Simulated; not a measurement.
# BO (doublet): wave-function methods side by side at distance B1–O2 = 1.201 Å, 6-31G

How much of the correlation energy of BO (doublet) does each wave-function method recover here?

Program: an electronic-structure code, Gaussian basis. Level of theory: 6-31G, core rule «outside noble gas», up to 2 orbitals frozen. These are calculated values, not measurements.

Plan: UHF; CCSD(T) on ROHF; CCSD(T) on UHF; BCCD(T) on ROHF; CISD; CCSDT(Q) on ROHF; CCSDT(Q) on UHF; CISDTQ; CCSDTQ on ROHF; CCSDTQ on UHF; CASSCF and MRCISD+Q, 3 electrons in 3 orbitals; CASSCF and NEVPT2, 3 electrons in 3 orbitals; CASSCF and MRCISD+Q, 9 electrons in 8 orbitals; CASSCF and NEVPT2, 9 electrons in 8 orbitals; Full CI.

22 further runs of the same task are left out: 4 for a known fault of the program, 15 that didn't finish, 3 set aside as unsound or not needed.

## Step 1: The geometry

The geometry derives from a PBE0/def2-TZVP stationary point (not a proven minimum). One bond is set to the value named and the two fragments are kept rigid.

2 atoms, charge 0, spin multiplicity 2.

Atoms are counted from 1 here; the program's logs count them from 0.

Bond lengths: B1–O2 1.201 Å.

In the tables R marks a restricted open-shell determinant and U an unrestricted one; 'pair' is the active space of 3 electrons in 3 orbitals; 'valence' is the active space of 9 electrons in 8 orbitals; energies count from the table's Hartree-Fock row.

## Step 2: UHF

in.yaml

```yaml
crystal:
  periodic: [false, false, false]
  atoms:
    - {symbol: B, position_ang: [0.000000, 0.000000, 0.000000]}
    - {symbol: O, position_ang: [0.000000, 0.000000, 1.200581]}
basis:
  gaussian: {orbitals: 6-31G}
magnetization: {spin_polarized: true, initial_magnetization: 1}
hamiltonian: {xc: hf}
output: {orbitals: {seedname: orbitals}}
```

Command:

```bash
$ dft run in.yaml --threads 1 --pin off --events-out ev --progress --plain --max-ram 2393MiB
```

What it wrote:

```text
Functional definition: HF
  name "HF"
  cite "Fock, Z. Phys. 61, 126 (1930) doi:10.1007/BF01340294"
  parent pbe
  exchange = exact_x
  correlation = 0
201 factors; integrals over basis functions are off by at most 1.1e-4 eV
mean field evaluation 1: about -2702.7214 eV, gradient 2.8e1 eV
mean field evaluation 2: about -2702.7272 eV, gradient 2.8e1 eV
mean field evaluation 4: about -2706.5211 eV, gradient 2.8e0 eV
mean field evaluation 8: about -2706.8239 eV, gradient 3.5e-1 eV
mean field evaluation 16: about -2703.8590 eV, gradient 8.8e-1 eV
mean field -2706.83337471 eV, -99.4742917629 hartree, gradient 2.3e-5 eV, S^2 0.838882; 0 other end points of the search recorded, 0 dependent functions left out
reference -2706.83337471 eV, -99.4742917629 hartree; 7, 6 occupied and 11, 12 virtual orbitals, 201 factors
Total energy: -2706.83337471 eV, -99.4742917629 hartree
```

Wall time 0.63 s (1 thread of Arm Neoverse V1, shared host).

From the report: ⟨S²⟩ of the determinant 0.839 (pure doublet: 0.75).

## Step 3: CCSD(T) on ROHF

in.yaml

```yaml
crystal:
  periodic: [false, false, false]
  atoms:
    - {symbol: B, position_ang: [0.000000, 0.000000, 0.000000]}
    - {symbol: O, position_ang: [0.000000, 0.000000, 1.200581]}
basis:
  gaussian: {orbitals: 6-31G}
magnetization: {spin_polarized: false, initial_magnetization: 1}
correlation: {method: ccsd_t, electrons: outside_noble_gas}
output: {forces: true}
```

Same command.

What it wrote (excerpt; [...] marks lines left out):

```text
Functional definition: HF
  name "HF"
  cite "Fock, Z. Phys. 61, 126 (1930) doi:10.1007/BF01340294"
  parent pbe
[...]
201 factors; integrals over basis functions are off by at most 1.1e-4 eV
[...]
mean field -2706.69000392 eV, -99.4690229836 hartree, gradient 2.5e-6 eV, S^2 0.750000; 5 other end points of the search recorded, 0 dependent functions left out
[...]
determinant -2706.69000392 eV, -99.4690229836 hartree, with singles and doubles -2711.56374926 eV, -99.6481298214 hartree
determinant -2703.83268565 eV, -99.3640184740 hartree, with singles and doubles -2707.69875461 eV, -99.5060938878 hartree
2 core orbitals not correlated: weight in the atoms' cores, before any rotation towards them, 1.000 or more for the frozen orbitals, at most 0.000 for the correlated occupied ones
reference -2706.69000392 eV, -99.4690229836 hartree; 5, 4 occupied and 11, 12 virtual orbitals, 201 factors
second order -4.84749372 eV of doubles, -0.02717229 eV of singles
cycle   1  -4.87513848 eV  change   -1.4e-3 eV  update   1.3e-3
[...]
cycle   9  -4.87656018 eV  change    2.8e-8 eV  update   1.6e-6
perturbative correction -0.18475146 eV, -0.0067894910 hartree
[...]
Total energy: -2711.75131557 eV, -99.6550227560 hartree
Atom 0 at     0.000000     0.000000     0.000000 Å, force     0.000000    -0.000000    -3.647934 eV/Å
Atom 1 at     0.000000     0.000000     1.200581 Å, force    -0.000000    -0.000000     3.647934 eV/Å
Dipole moment:     0.000000     0.000000    -0.445764 e Å
```

Wall time 0.54 s (1 thread of Arm Neoverse V1, shared host).

From the report: correlation -5.0613 eV; T1 0.035; largest double amplitude 0.08.

## Step 4: CCSD(T) on UHF

Edit in.yaml of step 3 so:

```diff
@@ -7,3 +7,3 @@
   gaussian: {orbitals: 6-31G}
-magnetization: {spin_polarized: false, initial_magnetization: 1}
+magnetization: {spin_polarized: true, initial_magnetization: 1}
 correlation: {method: ccsd_t, electrons: outside_noble_gas}
```

Launched as before.

What it wrote (excerpt; [...] marks lines left out):

```text
Functional definition: HF
  name "HF"
  cite "Fock, Z. Phys. 61, 126 (1930) doi:10.1007/BF01340294"
  parent pbe
[...]
201 factors; integrals over basis functions are off by at most 1.1e-4 eV
[...]
mean field -2706.83337471 eV, -99.4742917629 hartree, gradient 2.1e-6 eV, S^2 0.838882; 3 other end points of the search recorded, 0 dependent functions left out
determinant -2706.83337471 eV, -99.4742917629 hartree, with singles and doubles -2711.56524408 eV, -99.6481847550 hartree
determinant -2703.86223893 eV, -99.3651045370 hartree, with singles and doubles -2707.69950443 eV, -99.5061214432 hartree
2 core orbitals not correlated: weight in the atoms' cores, before any rotation towards them, 1.000 or more for the frozen orbitals, at most 0.000 for the correlated occupied ones
reference -2706.83337471 eV, -99.4742917629 hartree; 5, 4 occupied and 11, 12 virtual orbitals, 201 factors
second order -4.68687365 eV of doubles, -0.00000000 eV of singles
cycle   1  -4.73290464 eV  change   -1.0e-3 eV  update   1.5e-3
[...]
cycle  10  -4.73460572 eV  change    4.7e-7 eV  update   7.7e-7
perturbative correction -0.17286678 eV, -0.0063527371 hartree
[...]
Total energy: -2711.74084721 eV, -99.6546380510 hartree
Atom 0 at     0.000000     0.000000     0.000000 Å, force    -0.000000     0.000000    -3.542050 eV/Å
Atom 1 at     0.000000     0.000000     1.200581 Å, force    -0.000000    -0.000000     3.542051 eV/Å
Dipole moment:    -0.000000    -0.000000    -0.452038 e Å
```

It took 0.48 s on 1 thread of Arm Neoverse V1, shared host.

From the report: ⟨S²⟩ of the determinant 0.839 (pure doublet: 0.75); correlation -4.9075 eV; T1 0.035; largest double amplitude 0.08.

## Step 5: BCCD(T) on ROHF

in.yaml

```yaml
crystal:
  periodic: [false, false, false]
  atoms:
    - {symbol: B, position_ang: [0.000000, 0.000000, 0.000000]}
    - {symbol: O, position_ang: [0.000000, 0.000000, 1.200581]}
basis:
  gaussian: {orbitals: 6-31G}
magnetization: {spin_polarized: false, initial_magnetization: 1}
correlation: {method: bccd_t, electrons: outside_noble_gas}
```

Same command.

What it wrote (excerpt; [...] marks lines left out):

```text
Functional definition: HF
  name "HF"
  cite "Fock, Z. Phys. 61, 126 (1930) doi:10.1007/BF01340294"
  parent pbe
[...]
201 factors; integrals over basis functions are off by at most 1.1e-4 eV
[...]
mean field -2706.69000392 eV, -99.4690229836 hartree, gradient 2.5e-6 eV, S^2 0.750000; 5 other end points of the search recorded, 0 dependent functions left out
[...]
determinant -2706.69000392 eV, -99.4690229836 hartree, with singles and doubles -2711.56374926 eV, -99.6481298214 hartree
determinant -2703.83268565 eV, -99.3640184740 hartree, with singles and doubles -2707.69875461 eV, -99.5060938878 hartree
2 core orbitals not correlated: weight in the atoms' cores, before any rotation towards them, 1.000 or more for the frozen orbitals, at most 0.000 for the correlated occupied ones
reference -2706.69000392 eV, -99.4690229836 hartree; 5, 4 occupied and 11, 12 virtual orbitals, 201 factors
second order -4.84749372 eV of doubles, -0.02717229 eV of singles
cycle   1  -4.81864266 eV  change    5.5e-2 eV  update   3.0e-2
[...]
cycle  11  -4.82477532 eV  change    3.1e-6 eV  update   2.5e-6
perturbative correction -0.23717752 eV, -0.0087161131 hartree
Total energy: -2711.75195676 eV, -99.6550463194 hartree
```

Wall time 0.57 s (1 thread of Arm Neoverse V1, shared host).

From the report: correlation -5.0620 eV; largest double amplitude 0.08.

## Step 6: CISD

Edit in.yaml of step 5 so:

```diff
@@ -8,2 +8,2 @@
 magnetization: {spin_polarized: false, initial_magnetization: 1}
-correlation: {method: bccd_t, electrons: outside_noble_gas}
+correlation: {active_space: {ras: {orbitals: [4, 1, 11], electrons: 9, max_holes: 2, max_particles: 2}, fixed_orbitals: true}}
```

Launched as before.

What it wrote:

```text
Functional definition: HF
  name "HF"
  cite "Fock, Z. Phys. 61, 126 (1930) doi:10.1007/BF01340294"
  parent pbe
  exchange = exact_x
  correlation = 0
201 factors; integrals over basis functions are off by at most 1.1e-4 eV
mean field evaluation 1: about -2702.7247 eV, gradient 3.8e1 eV
mean field evaluation 2: about -2702.7296 eV, gradient 3.8e1 eV
mean field evaluation 4: about -2706.5088 eV, gradient 4.2e0 eV
mean field evaluation 8: about -2706.6900 eV, gradient 9.9e-2 eV
mean field evaluation 16: about -2703.7505 eV, gradient 3.3e0 eV
mean field evaluation 32: about -2703.8325 eV, gradient 1.9e-1 eV
mean field -2706.69000392 eV, -99.4690229836 hartree, gradient 2.5e-6 eV, S^2 0.750000; 5 other end points of the search recorded, 0 dependent functions left out
reference -2706.69000392 eV, -99.4690229836 hartree; 7, 6 occupied and 11, 12 virtual orbitals, 201 factors
state -2711.29726916 eV, -99.6383368583 hartree
Total energy: -2711.29726916 eV, -99.6383368583 hartree
```

Run time: 0.51 s. Hardware: 1 thread of Arm Neoverse V1, shared host.

From the report: 1,454 determinants.

## Step 7: CCSDT(Q) on ROHF

Edit in.yaml of step 6 so:

```diff
@@ -8,2 +8,2 @@
 magnetization: {spin_polarized: false, initial_magnetization: 1}
-correlation: {active_space: {ras: {orbitals: [4, 1, 11], electrons: 9, max_holes: 2, max_particles: 2}, fixed_orbitals: true}}
+correlation: {method: ccsdt_q, electrons: outside_noble_gas}
```

The command is unchanged.

What it wrote (excerpt; [...] marks lines left out):

```text
Functional definition: HF
  name "HF"
  cite "Fock, Z. Phys. 61, 126 (1930) doi:10.1007/BF01340294"
  parent pbe
[...]
343 factors; integrals over basis functions are off by at most 7.5e-8 eV
[...]
mean field -2706.69013151 eV, -99.4690276726 hartree, gradient 2.5e-6 eV, S^2 0.750000; 5 other end points of the search recorded, 0 dependent functions left out
[...]
determinant -2706.69013151 eV, -99.4690276726 hartree, with singles and doubles -2711.56390325 eV, -99.6481354803 hartree
determinant -2703.83276796 eV, -99.3640214987 hartree, with singles and doubles -2707.69887858 eV, -99.5060984436 hartree
2 core orbitals not correlated: weight in the atoms' cores, before any rotation towards them, 1.000 or more for the frozen orbitals, at most 0.000 for the correlated occupied ones
reference -2706.69013151 eV, -99.4690276726 hartree; 5, 4 occupied and 11, 12 virtual orbitals, 343 factors
second order -4.84755115 eV of doubles, -0.02717251 eV of singles
cycle   1  -4.47782041 eV  change    4.0e-1 eV  update   1.2e-1
[...]
cycle  17  -5.08339999 eV  change    9.0e-7 eV  update   8.2e-7
perturbative correction -0.01123779 eV, -0.0004129811 hartree
Total energy: -2711.78476929 eV, -99.6562521578 hartree
```

Run time: 3.3 s. Hardware: 1 thread of Arm Neoverse V1, shared host.

From the report: correlation -5.0946 eV; T1 0.032; largest double amplitude 0.09.

## Step 8: CCSDT(Q) on UHF

Edit in.yaml of step 7 so:

```diff
@@ -7,3 +7,3 @@
   gaussian: {orbitals: 6-31G}
-magnetization: {spin_polarized: false, initial_magnetization: 1}
+magnetization: {spin_polarized: true, initial_magnetization: 1}
 correlation: {method: ccsdt_q, electrons: outside_noble_gas}
```

Launched as before.

What it wrote (excerpt; [...] marks lines left out):

```text
Functional definition: HF
  name "HF"
  cite "Fock, Z. Phys. 61, 126 (1930) doi:10.1007/BF01340294"
  parent pbe
[...]
343 factors; integrals over basis functions are off by at most 7.5e-8 eV
[...]
mean field -2706.83350144 eV, -99.4742964201 hartree, gradient 2.1e-6 eV, S^2 0.838881; 3 other end points of the search recorded, 0 dependent functions left out
determinant -2706.83350144 eV, -99.4742964201 hartree, with singles and doubles -2711.56539774 eV, -99.6481904019 hartree
determinant -2703.86232078 eV, -99.3651075449 hartree, with singles and doubles -2707.69962737 eV, -99.5061259613 hartree
2 core orbitals not correlated: weight in the atoms' cores, before any rotation towards them, 1.000 or more for the frozen orbitals, at most 0.000 for the correlated occupied ones
reference -2706.83350144 eV, -99.4742964201 hartree; 5, 4 occupied and 11, 12 virtual orbitals, 343 factors
second order -4.68693208 eV of doubles, -0.00000000 eV of singles
cycle   1  -4.34124581 eV  change    3.5e-1 eV  update   1.1e-1
[...]
cycle  17  -4.93934730 eV  change    7.3e-7 eV  update   8.4e-7
perturbative correction -0.02128951 eV, -0.0007823750 hartree
Total energy: -2711.79413824 eV, -99.6565964603 hartree
```

It took 3.2 s on 1 thread of Arm Neoverse V1, shared host.

From the report: ⟨S²⟩ of the determinant 0.839 (pure doublet: 0.75); correlation -4.9606 eV; T1 0.035; largest double amplitude 0.09.

## Step 9: CISDTQ

in.yaml

```yaml
crystal:
  periodic: [false, false, false]
  atoms:
    - {symbol: B, position_ang: [0.000000, 0.000000, 0.000000]}
    - {symbol: O, position_ang: [0.000000, 0.000000, 1.200581]}
basis:
  gaussian: {orbitals: 6-31G}
magnetization: {spin_polarized: false, initial_magnetization: 1}
correlation: {active_space: {ras: {orbitals: [4, 1, 11], electrons: 9, max_holes: 4, max_particles: 4}, fixed_orbitals: true}}
```

The command is unchanged.

What it wrote:

```text
Functional definition: HF
  name "HF"
  cite "Fock, Z. Phys. 61, 126 (1930) doi:10.1007/BF01340294"
  parent pbe
  exchange = exact_x
  correlation = 0
201 factors; integrals over basis functions are off by at most 1.1e-4 eV
mean field evaluation 1: about -2702.7247 eV, gradient 3.8e1 eV
mean field evaluation 2: about -2702.7296 eV, gradient 3.8e1 eV
mean field evaluation 4: about -2706.5088 eV, gradient 4.2e0 eV
mean field evaluation 8: about -2706.6900 eV, gradient 9.9e-2 eV
mean field evaluation 16: about -2703.7505 eV, gradient 3.3e0 eV
mean field evaluation 32: about -2703.8325 eV, gradient 1.9e-1 eV
mean field -2706.69000392 eV, -99.4690229836 hartree, gradient 2.5e-6 eV, S^2 0.750000; 5 other end points of the search recorded, 0 dependent functions left out
reference -2706.69000392 eV, -99.4690229836 hartree; 7, 6 occupied and 11, 12 virtual orbitals, 201 factors
state -2711.76096281 eV, -99.6553772857 hartree
Total energy: -2711.76096281 eV, -99.6553772857 hartree
```

Run time: 2.8 s. Hardware: 1 thread of Arm Neoverse V1, shared host.

From the report: 130,958 determinants.

## Step 10: CCSDTQ on ROHF

Edit in.yaml of step 9 so:

```diff
@@ -8,2 +8,2 @@
 magnetization: {spin_polarized: false, initial_magnetization: 1}
-correlation: {active_space: {ras: {orbitals: [4, 1, 11], electrons: 9, max_holes: 4, max_particles: 4}, fixed_orbitals: true}}
+correlation: {method: ccsdtq, electrons: outside_noble_gas}
```

Same command.

What it wrote (excerpt; [...] marks lines left out):

```text
Functional definition: HF
  name "HF"
  cite "Fock, Z. Phys. 61, 126 (1930) doi:10.1007/BF01340294"
  parent pbe
[...]
343 factors; integrals over basis functions are off by at most 7.5e-8 eV
[...]
mean field -2706.69013151 eV, -99.4690276726 hartree, gradient 2.5e-6 eV, S^2 0.750000; 5 other end points of the search recorded, 0 dependent functions left out
[...]
determinant -2706.69013151 eV, -99.4690276726 hartree, with singles and doubles -2711.56390325 eV, -99.6481354803 hartree
determinant -2703.83276796 eV, -99.3640214987 hartree, with singles and doubles -2707.69887858 eV, -99.5060984436 hartree
2 core orbitals not correlated: weight in the atoms' cores, before any rotation towards them, 1.000 or more for the frozen orbitals, at most 0.000 for the correlated occupied ones
reference -2706.69013151 eV, -99.4690276726 hartree; 5, 4 occupied and 11, 12 virtual orbitals, 343 factors
second order -4.84755115 eV of doubles, -0.02717251 eV of singles
cycle   1  -4.47782041 eV  change    4.0e-1 eV  update   1.2e-1
[...]
cycle  19  -5.09705296 eV  change    6.2e-8 eV  update   6.5e-7
Total energy: -2711.78718447 eV, -99.6563409140 hartree
```

Run time: 26 s. Hardware: 1 thread of Arm Neoverse V1, shared host; peak memory 0.29 GiB.

From the report: correlation -5.0971 eV; T1 0.031; largest double amplitude 0.09.

## Step 11: CCSDTQ on UHF

Edit in.yaml of step 10 so:

```diff
@@ -7,3 +7,3 @@
   gaussian: {orbitals: 6-31G}
-magnetization: {spin_polarized: false, initial_magnetization: 1}
+magnetization: {spin_polarized: true, initial_magnetization: 1}
 correlation: {method: ccsdtq, electrons: outside_noble_gas}
```

Launched as before.

What it wrote (excerpt; [...] marks lines left out):

```text
Functional definition: HF
  name "HF"
  cite "Fock, Z. Phys. 61, 126 (1930) doi:10.1007/BF01340294"
  parent pbe
[...]
343 factors; integrals over basis functions are off by at most 7.5e-8 eV
[...]
mean field -2706.83350144 eV, -99.4742964201 hartree, gradient 2.1e-6 eV, S^2 0.838881; 3 other end points of the search recorded, 0 dependent functions left out
determinant -2706.83350144 eV, -99.4742964201 hartree, with singles and doubles -2711.56539774 eV, -99.6481904019 hartree
determinant -2703.86232078 eV, -99.3651075449 hartree, with singles and doubles -2707.69962737 eV, -99.5061259613 hartree
2 core orbitals not correlated: weight in the atoms' cores, before any rotation towards them, 1.000 or more for the frozen orbitals, at most 0.000 for the correlated occupied ones
reference -2706.83350144 eV, -99.4742964201 hartree; 5, 4 occupied and 11, 12 virtual orbitals, 343 factors
second order -4.68693208 eV of doubles, -0.00000000 eV of singles
cycle   1  -4.34124581 eV  change    3.5e-1 eV  update   1.1e-1
[...]
cycle  20  -4.95344840 eV  change   -1.4e-7 eV  update   4.1e-7
Total energy: -2711.78694983 eV, -99.6563322911 hartree
```

It took 31 s on 1 thread of Arm Neoverse V1, shared host; peak memory 0.3 GiB.

From the report: ⟨S²⟩ of the determinant 0.839 (pure doublet: 0.75); correlation -4.9534 eV; T1 0.034; largest double amplitude 0.09.

## Step 12: CASSCF and MRCISD+Q, 3 electrons in 3 orbitals

in.yaml

```yaml
crystal:
  periodic: [false, false, false]
  atoms:
    - {symbol: B, position_ang: [0.000000, 0.000000, 0.000000]}
    - {symbol: O, position_ang: [0.000000, 0.000000, 1.200581]}
basis:
  gaussian: {orbitals: 6-31G}
magnetization: {spin_polarized: false, initial_magnetization: 1}
correlation: {method: fic_mrcisd_q, electrons: outside_noble_gas, active_space: {window: {electrons: 3, orbitals: 3}}}
```

The command is unchanged.

What it wrote (excerpt; [...] marks lines left out):

```text
Functional definition: HF
  name "HF"
  cite "Fock, Z. Phys. 61, 126 (1930) doi:10.1007/BF01340294"
  parent pbe
[...]
201 factors; integrals over basis functions are off by at most 1.1e-4 eV
[...]
mean field -2706.69000392 eV, -99.4690229836 hartree, gradient 2.5e-6 eV, S^2 0.750000; 5 other end points of the search recorded, 0 dependent functions left out
reference -2706.69000392 eV, -99.4690229836 hartree; 7, 6 occupied and 11, 12 virtual orbitals, 201 factors
state -2707.39868221 eV, -99.4950664305 hartree
contracted CI cycle   1: correlation 0.00000000 eV, 0.0000000000 hartree, residual 1.83e1 eV
contracted CI cycle   2: correlation -3.67678013 eV, -0.1351191776 hartree, residual 3.83e0 eV
contracted CI cycle   3: correlation -3.95383029 eV, -0.1453005830 hartree, residual 1.32e0 eV
contracted CI cycle   4: correlation -3.98586058 eV, -0.1464776745 hartree, residual 4.30e-1 eV
contracted CI cycle   5: correlation -3.98957046 eV, -0.1466140101 hartree, residual 1.87e-1 eV
contracted CI cycle   6: correlation -3.99016558 eV, -0.1466358806 hartree, residual 6.03e-2 eV
contracted CI cycle   7: correlation -3.99025616 eV, -0.1466392093 hartree, residual 2.80e-2 eV
contracted CI cycle   8: correlation -3.99027544 eV, -0.1466399176 hartree, residual 1.33e-2 eV
contracted CI cycle   9: correlation -3.99027894 eV, -0.1466400464 hartree, residual 4.39e-3 eV
contracted CI cycle  10: correlation -3.99027929 eV, -0.1466400592 hartree, residual 1.12e-3 eV
contracted CI cycle  11: correlation -3.99027931 eV, -0.1466400600 hartree, residual 3.16e-4 eV
state -2707.39868221 eV, -99.4950664305 hartree; corrected -2711.67901349 eV, -99.6523657036 hartree
Total energy: -2711.67901349 eV, -99.6523657036 hartree
```

Run time: 0.51 s. Hardware: 1 thread of Arm Neoverse V1, shared host.

From the report: 5 determinants; active occupations 1.94, 1.00, 0.06.

## Step 13: CASSCF and NEVPT2, 3 electrons in 3 orbitals

in.yaml

```yaml
crystal:
  periodic: [false, false, false]
  atoms:
    - {symbol: B, position_ang: [0.000000, 0.000000, 0.000000]}
    - {symbol: O, position_ang: [0.000000, 0.000000, 1.200581]}
basis:
  gaussian: {orbitals: 6-31G}
magnetization: {spin_polarized: false, initial_magnetization: 1}
correlation: {method: sc_nevpt2, electrons: outside_noble_gas, active_space: {window: {electrons: 3, orbitals: 3}}}
```

Same command.

What it wrote:

```text
Functional definition: HF
  name "HF"
  cite "Fock, Z. Phys. 61, 126 (1930) doi:10.1007/BF01340294"
  parent pbe
  exchange = exact_x
  correlation = 0
201 factors; integrals over basis functions are off by at most 1.1e-4 eV
mean field evaluation 1: about -2702.7247 eV, gradient 3.8e1 eV
mean field evaluation 2: about -2702.7296 eV, gradient 3.8e1 eV
mean field evaluation 4: about -2706.5088 eV, gradient 4.2e0 eV
mean field evaluation 8: about -2706.6900 eV, gradient 9.9e-2 eV
mean field evaluation 16: about -2703.7505 eV, gradient 3.3e0 eV
mean field evaluation 32: about -2703.8325 eV, gradient 1.9e-1 eV
mean field -2706.69000392 eV, -99.4690229836 hartree, gradient 2.5e-6 eV, S^2 0.750000; 5 other end points of the search recorded, 0 dependent functions left out
reference -2706.69000392 eV, -99.4690229836 hartree; 7, 6 occupied and 11, 12 virtual orbitals, 201 factors
state -2707.39868221 eV, -99.4950664305 hartree
state -2707.39868221 eV, -99.4950664305 hartree; corrected -2711.59732451 eV, -99.6493636892 hartree
Total energy: -2711.59732451 eV, -99.6493636892 hartree
```

Run time: 0.27 s. Hardware: 1 thread of Arm Neoverse V1, shared host.

From the report: 5 determinants; active occupations 1.94, 1.00, 0.06.

(Continued in part 2 of 2.)
